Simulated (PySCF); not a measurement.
# G0W0@TPSSh/aug-cc-pVDZ run of SO2 (sulfur dioxide)

Aim: quasiparticle levels of SO2 (sulfur dioxide). Input form: a Python script.

Program for the calculation: PySCF 2.14.0.

4 further runs of the same task are left out: 4 set aside as unsound or not needed.

## 1. The system as given

SO2: 3 atoms, total charge 0, spin state singlet. As SMILES, `O=S=O`. The coordinates come from a GFN2-xTB relaxation.

Bond lengths: O1–S2 1.434 Å, S2–O3 1.434 Å. Angles: O1–S2–O3 116.4°.

## 2. Quasiparticle energies at G0W0@TPSSh/aug-cc-pVDZ

The input, input.py:

```python
from pyscf import gto, dft, gw

molecule = gto.M(
    atom='''
O     -1.833507     1.189866    -0.867479
S      0.529180     0.701863     0.366777
O      1.304327    -1.891729     0.500702
''',
    unit='bohr',
    charge=0,
    basis='aug-cc-pvdz',
    max_memory=1860,
    verbose=3,
)

myscf = dft.RKS(molecule)
myscf.xc = 'tpssh'
myscf.conv_tol = 1e-10
myscf.grids.level = 0
myscf.kernel()
if not myscf.converged:
    myscf = myscf.newton().run(myscf.mo_coeff, myscf.mo_occ)

e_final = myscf.e_tot
print(f'total energy: {e_final:.8f} hartree')

nocc = molecule.nelec[0]
orbs = list(range(max(0, nocc - 2), min(molecule.nao, nocc + 2)))
mygw = gw.GW(myscf, freq_int='ac')
mygw.orbs = orbs
mygw.kernel()
print('orbital   mean field (eV)   quasiparticle (eV)')
for p in orbs:
    print('%4d %12.4f %12.4f' % (p + 1, myscf.mo_energy[p] * 27.211386, mygw.mo_energy[p] * 27.211386))
```

Launch:

```console
$ OMP_NUM_THREADS=1 python input.py
```

Q: Predict the results. Wanted: ground-state or mean-field energy; dipole moment; HOMO energy; LUMO energy; HOMO–LUMO gap; quasiparticle HOMO; quasiparticle LUMO.

**Answer.** As computed:

At G0W0@TPSSh/aug-cc-pVDZ, 7 core orbitals frozen:

```
                                quantity          value
       ground-state or mean-field energy  -548.61609 Eh
 dipole moment (TPSSh Kohn–Sham density)         1.74 D
  HOMO energy (TPSSh Kohn–Sham orbitals)       -8.70 eV
  LUMO energy (TPSSh Kohn–Sham orbitals)       -4.04 eV
HOMO–LUMO gap (TPSSh Kohn–Sham orbitals)        4.66 eV
                      quasiparticle HOMO      -11.34 eV
                      quasiparticle LUMO       -0.41 eV
```

**Sources of the measured values.**

In its ground state SO$_2$ is a bent molecule with two equivalent, short S–O bonds of multiple-bond character, whose motions are a symmetric stretch $\nu_1$, a bend $\nu_2$ and an antisymmetric stretch $\nu_3$.

For the ground state, FTIR absorption of 1000 µL/L SO$_2$ in SF$_6$ at about atmospheric pressure has its characteristic peak at $1360$ cm$^{-1}$ [2]. The source calls this the symmetrical stretch [2], but the position is that of $\nu_3$; $\nu_1$ lies well below it. The monomer in its stable site in solid argon at 10 K has $\nu_3$ at $1355.0$ cm$^{-1}$ [3], and the small difference may come from the matrix.

Most of the values here are for the excited $\tilde{C}\,^1B_2$ state. Its 0–0 origin, from rotationally resolved UV spectra of earlier work, is $42573.450 \pm 0.004$ cm$^{-1}$ (uncertainties for this state are $2\sigma$) [1]. This origin includes the change in zero-point energy, which puts it roughly 700 cm$^{-1}$ below the difference between the potential minima. The same earlier work gives $\nu_2 = 377.483 \pm 0.004$ cm$^{-1}$, and a Coriolis-deperturbed fit based on earlier data gives $\nu_1 = 960.047 \pm 0.019$ cm$^{-1}$ [1].

IR-UV double resonance fluorescence in a supersonic jet places the $\nu_3$ fundamental at $212.576 \pm 0.006$ cm$^{-1}$ and the deperturbed levels $(0,0,3)$ and $(0,0,5)$ at $890.943 \pm 0.011$ and $1595.795 \pm 0.013$ cm$^{-1}$ [1]. The step from one to three quanta is thus 678 cm$^{-1}$, more than three times the fundamental, so no harmonic ladder describes this mode. Combination levels include $(0,1,1)$ at $582.196 \pm 0.010$ cm$^{-1}$, also deperturbed, and $(1,0,1)$ at $1261.311 \pm 0.007$ cm$^{-1}$ [1].

The effective rotational constants of the $\tilde{C}$ zero-point level, again from earlier work, are $A = 1.15050 \pm 0.00009$, $B = 0.34751 \pm 0.00005$ and $C = 0.26537 \pm 0.00004$ cm$^{-1}$ [1]. With one quantum of $\nu_3$ they become $1.1474 \pm 0.0016$, $0.3444 \pm 0.0005$ and $0.2614 \pm 0.0004$ cm$^{-1}$ [1].

In the absorption band between 190 and 220 nm, trace SO$_2$ in SF$_6$ has a peak at $205.79$ nm, located from the common zero of first-derivative spectra taken with an excimer lamp [4]. It is a single vibronic feature and not a vertical excitation energy.

Double ionisation of an effusive jet by $40.81$ eV photons, followed by electron and ion coincidences, yields O$_2^+$ + S$^+$ with an onset at about $35.3$ eV and peak intensity at about $36.2$ eV [5]. The channel arises from dication states in the region of $^3B_1$, $^1B_1$ and $^1B_2$, and its onset is well above the thermodynamic threshold for ground-state products [5].

Sources

[1] "Observation of b$_2$ symmetry vibrational levels of the SO$_2$ $\tilde{\mbox{C}}$ $^1$B$_2$ state: Vibrational level staggering, Coriolis interactions, and rotation-vibration constants" (2016, arXiv:1604.06817)
[2] "Electrochemical and Infrared Absorption Spectroscopy Detection of SF6 Decomposition Products" (2017, doi:10.3390/s17112627)
[3] "Structure and IR Spectroscopic Properties of HNCO Complexes with SO2 Isolated in Solid Argon" (2021, doi:10.3390/molecules26216441)
[4] "Application of Excimer Lamp in Quantitative Detection of SF6 Decomposition Component SO2" (2021, doi:10.3390/s21248165)
[5] "Abiotic molecular oxygen production -- ionic pathway from sulphur dioxide" (2021, arXiv:2108.12672)

The PySCF run behind this (3 atoms in its input) took 2.6 s of wall time on one thread of Arm Neoverse V1. The host was shared with other jobs, which can slow a run.
